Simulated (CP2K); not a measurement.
# CO2 (carbon dioxide) at BLYP-D3(BJ)/DZVP-MOLOPT-SR-GTH (core potential)

Aim: the vertical ionisation energy of CO2 (carbon dioxide) at BLYP-D3(BJ)/DZVP-MOLOPT-SR-GTH (core potential), from 2 runs. 

The calculation is run with CP2K 2026.2.

3 further runs of the same task are left out: 1 that didn't finish, 2 set aside as unsound or not needed.

**The experiment to reproduce.**

NIST CCCBDB quotes, for the gas: vertical ionisation energy 13.78 eV.

How close the calculation comes is told below.

## (1) The system as given

CO2 has 3 atoms, charge 0, and is taken as a singlet. As SMILES, `O=C=O`. The coordinates come from a PBE0-D4/def2-TZVP relaxation.

Bond lengths: O1–C2 1.157 Å, C2–O3 1.157 Å. Angles: O1–C2–O3 180.0°.

## (2) A single-point energy at BLYP-D3(BJ)/DZVP-MOLOPT-SR-GTH (core potential)

Input file molecule.xyz:

```xyz
3

O      0.371620    -1.091900     0.088230
C      0.000120     0.000050     0.000070
O     -0.371750     1.091850    -0.088290
```

Input file qs.inp:

```
&FORCE_EVAL
  METHOD QUICKSTEP
  &DFT
    BASIS_SET_FILE_NAME BASIS_MOLOPT
    POTENTIAL_FILE_NAME GTH_POTENTIALS
    # Quickstep
    &QS
      METHOD GPW
      EPS_DEFAULT 1.0E-10
    &END QS
    # plane-wave cutoff in Ry
    &MGRID
      CUTOFF 400
      REL_CUTOFF 50
      NGRIDS 4
    &END MGRID
    &POISSON
      PERIODIC NONE
      POISSON_SOLVER MULTIPOLE
    &END POISSON
    # SCF settings
    &SCF
      SCF_GUESS ATOMIC
      EPS_SCF 1.0E-06
      MAX_SCF 100
      ADDED_MOS 3
      &DIAGONALIZATION
        ALGORITHM STANDARD
      &END DIAGONALIZATION
      &MIXING
        METHOD BROYDEN_MIXING
        ALPHA 0.3
        NBUFFER 4
      &END MIXING
    &END SCF
    # functional
    &XC
      &XC_FUNCTIONAL BLYP
      &END XC_FUNCTIONAL
      &VDW_POTENTIAL
        POTENTIAL_TYPE PAIR_POTENTIAL
        &PAIR_POTENTIAL
          TYPE DFTD3(BJ)
          PARAMETER_FILE_NAME dftd3.dat
          REFERENCE_FUNCTIONAL BLYP
          R_CUTOFF 15
        &END PAIR_POTENTIAL
      &END VDW_POTENTIAL
    &END XC
    # extra output
    &PRINT
      &MOMENTS
        PERIODIC F
        REFERENCE COM
        MAX_MOMENT 1
      &END MOMENTS
      &MO ON
        ENERGIES T
        OCCUPATION_NUMBERS T
        NDIGITS 6
        &EACH
          QS_SCF 0
        &END EACH
        ADD_LAST NUMERIC
      &END MO
      &HIRSHFELD OFF
      &END HIRSHFELD
    &END PRINT
  &END DFT
  &SUBSYS
    # vacuum box
    &CELL
      ABC 7.7 9.2 7.2
      PERIODIC NONE
    &END CELL
    &TOPOLOGY
      COORD_FILE_NAME molecule.xyz
      COORD_FILE_FORMAT XYZ
      &CENTER_COORDINATES
      &END CENTER_COORDINATES
    &END TOPOLOGY
    &KIND O
      BASIS_SET DZVP-MOLOPT-SR-GTH-q6
      POTENTIAL GTH-BLYP-q6
    &END KIND
    &KIND C
      BASIS_SET DZVP-MOLOPT-SR-GTH-q4
      POTENTIAL GTH-BLYP-q4
    &END KIND
  &END SUBSYS
&END FORCE_EVAL

&GLOBAL
  PROJECT qs
  RUN_TYPE ENERGY
  PRINT_LEVEL MEDIUM
&END GLOBAL
```

Started as:

```
$ OMP_NUM_THREADS=1 cp2k.psmp -i qs.inp -o qs.out
```

Standard output:

```text
CP2K| version string:                                       CP2K version 2026.2
[...]
 GLOBAL| Method name                                                        CP2K
[...]
 GLOBAL| Run type                                                         ENERGY
[...]
 DFT| Spin restricted Kohn-Sham (RKS) calculation                            RKS
 DFT| Multiplicity                                                             1
[...]
 DFT| Charge                                                                   0
[...]
 FUNCTIONAL| BECKE88:
 FUNCTIONAL| LYP:
[...]
 QS| Method:                                                                 GPW
[...]
 QS| Density cutoff [a.u.]:                                                200.0
[...]
 QS| Relative density cutoff [a.u.]:                                        25.0
[...]
                             - Atoms:                                          3
[...]
                             - Spherical basis functions:                     39
[...]
 Number of electrons:                                                         16
[...]
     1 NoMix/Diag. 0.30E+00    0.4     1.10054090       -37.5038246395 -3.75E+01
[...]
    17 Broy./Diag. 0.30E+00    0.4     0.00000042       -37.7224495497 -4.50E-06
  *** SCF run converged in    17 steps ***
[...]
  Overlap energy of the core charge distribution:               0.00000338692114
  Self energy of the core charge distribution:                -96.79032565083453
  Core Hamiltonian energy:                                     27.93172404307580
  Hartree energy:                                              39.78042322394931
  Exchange-correlation energy:                                 -8.64224157259438
  Dispersion energy:                                           -0.00203298016880
  Total energy:                                               -37.72244954965146
[...]
                     Mulliken Population Analysis
 #  Atom  Element  Kind  Atomic population                           Net charge
       1     O        1          6.261491                             -0.261491
       2     C        2          3.477021                              0.522979
       3     O        1          6.261488                             -0.261488
 # Total charge                             16.000000                 -0.000000
[...]
  Dipole moment [Debye]
    X=  0.4334792E-03 Y=  0.2100921E-03 Z=  0.2383402E-03  Total=      0.0005374
 ENERGY| Total FORCE_EVAL ( QS ) energy [hartree]            -37.722449549651458
[...]
```

Run time: 8.1 s. Hardware: 1 thread of Arm Neoverse V2, shared host; peak memory 0.71 GiB.

## (3) The doublet cation, same level

Input file qs.inp:

```
&GLOBAL
 PROJECT qs
 RUN_TYPE ENERGY
 PRINT_LEVEL MEDIUM
&END GLOBAL

&FORCE_EVAL
 METHOD Quickstep
 &DFT
  BASIS_SET_FILE_NAME BASIS_MOLOPT
  POTENTIAL_FILE_NAME GTH_POTENTIALS
  CHARGE 1
  MULTIPLICITY 2
  UNRESTRICTED_KOHN_SHAM T
  &QS
   METHOD GPW
   EPS_DEFAULT 1.0E-10
  &END QS
  &MGRID
   CUTOFF 400
   REL_CUTOFF 50
   NGRIDS 4
  &END MGRID
  &POISSON
   PERIODIC NONE
   POISSON_SOLVER MULTIPOLE
  &END POISSON
  &SCF
   SCF_GUESS ATOMIC
   EPS_SCF 1.0E-06
   MAX_SCF 40
   &OT
    MINIMIZER CG
    PRECONDITIONER FULL_SINGLE_INVERSE
    LINESEARCH 3PNT
   &END OT
   &OUTER_SCF
    EPS_SCF 1.0E-06
    MAX_SCF 10
   &END OUTER_SCF
  &END SCF
  &XC
   &XC_FUNCTIONAL BLYP
   &END XC_FUNCTIONAL
   &VDW_POTENTIAL
    POTENTIAL_TYPE PAIR_POTENTIAL
    &PAIR_POTENTIAL
     TYPE DFTD3(BJ)
     PARAMETER_FILE_NAME dftd3.dat
     REFERENCE_FUNCTIONAL BLYP
     R_CUTOFF 15
    &END PAIR_POTENTIAL
   &END VDW_POTENTIAL
  &END XC
  &PRINT
   &MOMENTS
    PERIODIC F
    REFERENCE COM
    MAX_MOMENT 1
   &END MOMENTS
   &MO_CUBES
    NLUMO 3
    NHOMO -1
    WRITE_CUBE F
   &END MO_CUBES
   &HIRSHFELD OFF
   &END HIRSHFELD
  &END PRINT
 &END DFT
 &SUBSYS
  &CELL
   ABC 7.7 9.2 7.2
   PERIODIC NONE
  &END CELL
  &COORD
   O      4.221685     3.508125     3.688260
   C      3.850185     4.600075     3.600100
   O      3.478315     5.691875     3.511740
  &END COORD
  &KIND O
   BASIS_SET DZVP-MOLOPT-SR-GTH-q6
   POTENTIAL GTH-BLYP-q6
  &END KIND
  &KIND C
   BASIS_SET DZVP-MOLOPT-SR-GTH-q4
   POTENTIAL GTH-BLYP-q4
  &END KIND
 &END SUBSYS
&END FORCE_EVAL
```

Started as:

```
$ OMP_NUM_THREADS=1 cp2k.psmp qs.inp > qs.out
```

Standard output:

```text
CP2K| version string:                                       CP2K version 2026.2
[...]
 GLOBAL| Method name                                                        CP2K
[...]
 GLOBAL| Run type                                                         ENERGY
[...]
 DFT| Spin unrestricted (spin-polarized) Kohn-Sham calculation               UKS
 DFT| Multiplicity                                                             2
[...]
 DFT| Charge                                                                   1
[...]
 FUNCTIONAL| BECKE88:
 FUNCTIONAL| LYP:
[...]
 QS| Method:                                                                 GPW
[...]
 QS| Density cutoff [a.u.]:                                                200.0
[...]
 QS| Relative density cutoff [a.u.]:                                        25.0
[...]
                             - Atoms:                                          3
[...]
                             - Spherical basis functions:                     39
[...]
 Number of electrons:                                                          8
[...]
     1 OT CG       0.64E-01    0.7     0.16003780       -35.4081712110 -3.54E+01
[...]
    15 OT CG       0.22E+00    0.8     0.00000086       -37.2265862224 -2.10E-10
  *** SCF run converged in    15 steps ***
[...]
  Overlap energy of the core charge distribution:               0.00000338692114
  Self energy of the core charge distribution:                -96.79032565083453
  Core Hamiltonian energy:                                     27.38593233387807
  Hartree energy:                                              40.42137481452242
  Exchange-correlation energy:                                 -8.24153812668618
  Dispersion energy:                                           -0.00203298016880
  Total energy:                                               -37.22658622236789
[...]
                     Mulliken Population Analysis
 #  Atom  Element  Kind  Atomic population (alpha,beta) Net charge  Spin moment
       1     O        1         3.229254     2.657074     0.113671     0.572180
       2     C        2         1.541504     1.685832     0.772663    -0.144328
       3     O        1         3.229241     2.657093     0.113665     0.572148
 # Total charge and spin        8.000000     7.000000     1.000000     1.000000
[...]
  Dipole moment [Debye]
    X=  0.5630917E-03 Y=  0.1994774E-03 Z=  0.2280140E-03  Total=      0.0006394
[...]
 HOMO - LUMO gap [eV] :    0.838741
 ENERGY| Total FORCE_EVAL ( QS ) energy [hartree]            -37.226586222367892
[...]
```

It took 3.6 min on 1 thread of Arm Neoverse V2, shared host; peak memory 0.64 GiB.

## (4) Outcome

Level: BLYP-D3(BJ)/DZVP-MOLOPT-SR-GTH (core potential).

| quantity | value |
| --- | --- |
| singlet CO2: total energy | -37.72245 Eh |
| singlet CO2: dipole moment | 0.00 D |
| singlet CO2: HOMO energy | -8.96 eV |
| singlet CO2: LUMO energy | -0.05 eV |
| singlet CO2: HOMO–LUMO gap | 8.90 eV |
| singlet CO2: dispersion energy | -5.34 kJ/mol |
| doublet cation: total energy | -37.22659 Eh |
| doublet cation: HOMO energy (highest over α and β) | -18.81 eV |
| doublet cation: LUMO energy (lowest over α and β) | -17.97 eV |
| doublet cation: dispersion energy | -5.34 kJ/mol |
| doublet cation: ⟨S²⟩ | 0.768 |
| vertical ionisation energy (to the doublet cation) | 13.493 eV |

In words: The vertical ionisation energy comes to 13.49 eV (1302 kJ/mol). The negative HOMO energy of the first species, 8.96 eV, lies 4.54 eV below that difference. The measured vertical value is 13.78 eV (NIST CCCBDB): this level is 0.29 eV (2.1 %) too low.
